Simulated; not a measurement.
For tetradymite Bi2Te3, PBE+SOC (plane waves, PAW) gives:

| Property | Value |
|---|---|
| lattice constant a | 4.477 Å |
| lattice parameter c | 31.030 Å |
| band gap at the measured cell | 0.07 eV |

Q: What does PBE0 without spin–orbit coupling (plane waves, PAW) give for the same quantities?

A: 
- lattice constant a: 4.390 Å (decreases by 1.9 %)
- lattice parameter c: 32.544 Å (grows by 4.9 %)
- band gap at the measured cell: 1.13 eV (goes up by 1.06 eV)

For comparison: lattice constant a 4.386 Å (measured, temperature not stated, not corrected to a static lattice; as tabulated in Luo et al. (2012), arXiv:1308.1523); lattice parameter c 30.497 Å (measured, temperature not stated, no zero-point or thermal correction; as tabulated in Luo et al. (2012), arXiv:1308.1523).

Changes are worked out from the printed values.

Unless a cell is named, each level is at its own relaxed cell (PBE+SOC 35.91, PBE0 36.20 Å³/atom).

Levels without +SOC leave out spin–orbit coupling, which shifts energies and cells of such heavy elements.

Levels without +SOC have no spin–orbit coupling; where heavier elements are present it shifts gaps, mostly down, and can invert bands. Density-functional gaps are differences of (generalised) Kohn–Sham levels.

Caveats: for a layered or molecular solid the relaxed cell lies over 5 % above the published volume, where the minimum can be shallow (PBE+SOC, PBE0); the cell comes from a level without a dispersion term, which matters for the spacing of layers, chains or molecules (PBE+SOC, PBE0). The program's density-functional and Hartree–Fock values are scalar-relativistic unless marked +SOC, with PAW data made under PBE.
